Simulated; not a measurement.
# AlH₃+ (doublet): trial inputs and their diagnosis at scale of all distances = 1.110

3 inputs are run for AlH₃+ (doublet) as typed; the log has to tell whether the result can be used and what must change.

Method: the settings change from run to run; program: unnamed code, Gaussian basis.

17 further runs of the same task are left out: 12 that didn't finish, 5 set aside as unsound or not needed.

### 1 The system

The geometry derives from a PBE0/def2-TZVP stationary point (not a proven minimum). All distances are scaled together.

4 atoms, charge 1, spin multiplicity 2.

Atoms are counted from 1 here; the program's logs count them from 0.

Bond lengths: Al1–H2 1.732 Å, Al1–H3 1.732 Å. Angles: H2–Al1–H3 167.6°.

### 2 Attempt 1

The input, in.yaml:

```yaml
crystal:
  periodic: [false, false, false]
  atoms:
    - {symbol: Al, position_ang: [0.000000, 0.063429, 0.000000]}
    - {symbol: H, position_ang: [0.000000, 0.251062, -1.721830]}
    - {symbol: H, position_ang: [0.000000, 0.251070, 1.721829]}
    - {symbol: H, position_ang: [0.000000, -2.200052, 0.000005]}
basis:
  gaussian: {orbitals: def2-mTZVP}
total_charge: 1
magnetization: {spin_polarized: false, initial_magnetization: 1}
hamiltonian: {xc: {name: PBE}}
correlation: {method: ccsdt_q, electrons: outside_noble_gas}
scf: {omitted_lower_state_checks: [cluster_reference]}
charge: 1
```

The run is started by

```
> dft run in.yaml --threads 1 --pin off --events-out ev --progress --plain --max-ram 2393MiB
```

The log of the run:

```text
Error: YAML parse error: error: line 15 column 1: unknown field `charge`, expected one of crystal, accuracy, basis, kpoints, hamiltonian, magnetization, projection, total_charge, correlation, batch, efield, external_charges, scf, relax, neb, saddle, md, ramp, phonons, dielectric, real_time, elastic, magnetic_configurations, gw, evaluate, workflow, output, checkpoint, execution
  --> <input>:15:1
   |
13 | correlation: {method: ccsdt_q, electrons: outside_noble_gas}
14 | scf: {omitted_lower_state_checks: [cluster_reference]}
15 | charge: 1
   | ^ unknown field `charge`, expected one of crystal, accuracy, basis, kpoints, hamiltonian, magnetization, projection, total_charge, correlation, batch, efield, external_charges, scf, relax, neb, saddle, md, ramp, phonons, dielectric, real_time, elastic, magnetic_configurations, gw, evaluate, workflow, output, checkpoint, execution
```

Run time: 0.1 s. Hardware: 1 thread of Intel Xeon at 2.50GHz, shared host.

What is wrong: The run was refused. The input holds a key that the program doesn't read here. Cure: remove it or spell it as the reference does.

### 3 Attempt 2

The input, in.yaml:

```yaml
crystal:
  periodic: [false, false, false]
  atoms:
    - {symbol: Al, position_ang: [0.000000, 0.063429, 0.000000]}
    - {symbol: H, position_ang: [0.000000, 0.251062, -1.721830]}
    - {symbol: H, position_ang: [0.000000, 0.251070, 1.721829]}
    - {symbol: H, position_ang: [0.000000, -2.200052, 0.000005]}
basis:
  gaussian: {orbitals: "6-31++G**"}
total_charge: 1
magnetization: {spin_polarized: false, initial_magnetization: 1}
hamiltonian: {xc: pbe0}
correlation: {method: sc_nevpt2, electrons: valence, active_space: {window: {electrons: 3, orbitals: 3}}}
```

The command is unchanged.

The log of the run:

```text
Error: invalid value for `correlation.active_space`: it starts from restricted Hartree–Fock orbitals; set hamiltonian.xc: hf without magnetization.spin_polarized
```

Run time: 0.04 s. Hardware: 1 thread of Intel Xeon at 2.50GHz, shared host.

What is wrong: The run was refused. An active space is asked on a functional's orbitals. Cure: start from Hartree-Fock.

### 4 Attempt 3

The input, in.yaml:

```yaml
crystal:
  periodic: [false, false, false]
  atoms:
    - {symbol: Al, position_ang: [0.000000, 0.063429, 0.000000]}
    - {symbol: H, position_ang: [0.000000, 0.251062, -1.721830]}
    - {symbol: H, position_ang: [0.000000, 0.251070, 1.721829]}
    - {symbol: H, position_ang: [0.000000, -2.200052, 0.000005]}
basis:
  gaussian: {orbitals: "6-31++G**"}
total_charge: 1
magnetization: {spin_polarized: true, initial_magnetization: 9}
correlation: {method: ccsdt, electrons: valence}
```

Same command.

The log of the run, shortened:

```text
Functional definition: HF
  name "HF"
  cite "Fock, Z. Phys. 61, 126 (1930) doi:10.1007/BF01340294"
  parent pbe
[...]
664 factors; integrals over basis functions are off by at most 2.5e-7 eV
[...]
a density is far from that of the atoms, so the factors are made again for it
707 factors; integrals over basis functions are off by at most 2.3e-7 eV
[...]
mean field -6433.50227521 eV, -236.4268478297 hartree, gradient 2.0e-6 eV, S^2 24.750188; 15 other end points of the search recorded, 0 dependent functions left out
determinant -6433.50227521 eV, -236.4268478297 hartree, with singles and doubles -6434.37894476 eV, -236.4590648413 hartree
determinant -6433.38530947 eV, -236.4225494180 hartree, with singles and doubles -6434.26770873 eV, -236.4549769927 hartree
determinant -6433.37915732 eV, -236.4223233306 hartree, with singles and doubles -6434.26029425 eV, -236.4547045155 hartree
determinant -6433.50227521 eV, -236.4268478297 hartree, with singles and doubles -6434.39464442 eV, -236.4596417931 hartree
determinant -6433.38530947 eV, -236.4225494180 hartree, with singles and doubles -6434.28361794 eV, -236.4555616453 hartree
determinant -6433.37915732 eV, -236.4223233306 hartree, with singles and doubles -6434.27605787 eV, -236.4552838179 hartree
reference -6433.50227521 eV, -236.4268478297 hartree; 12, 3 occupied and 29, 38 virtual orbitals, 707 factors
second order -0.65502235 eV of doubles, -0.00000000 eV of singles
cycle   1  -0.82090100 eV  change   -1.7e-1 eV  update   3.2e-2
[...]
cycle  16  -0.89833807 eV  change   -1.1e-7 eV  update   1.2e-6
Total energy: -6434.40061328 eV, -236.4598611448 hartree
```

Wall time 67 s (1 thread of Intel Xeon at 2.50GHz, shared host); peak memory 0.3 GiB.

**Diagnosis.** The run converged, which proves nothing about the input. Far too many unpaired electrons are asked for. Its energy belongs to the state of multiplicity 10, not to the doublet that was meant. Fix: set initial_magnetization to that of the wanted state.

### 5 Summary

| attempt | level | ended | cause | time |
| --- | --- | --- | --- | --- |
| 1 | CCSDT(Q)/def2-mTZVP | refused | the input holds a key that the program doesn't read here | 0.1 s |
| 2 | NEVPT2(3,3)/6-31++G** | refused | an active space is asked on a functional's orbitals | 0.04 s |
| 3 | CCSDT on UHF/6-31++G** | converged | far too many unpaired electrons are asked for | 67 s |

2 refused, 1 converged. The input that converges on a wrong geometry or spin is the dangerous one: no error points at it, so geometry and ⟨S²⟩ have to be checked.
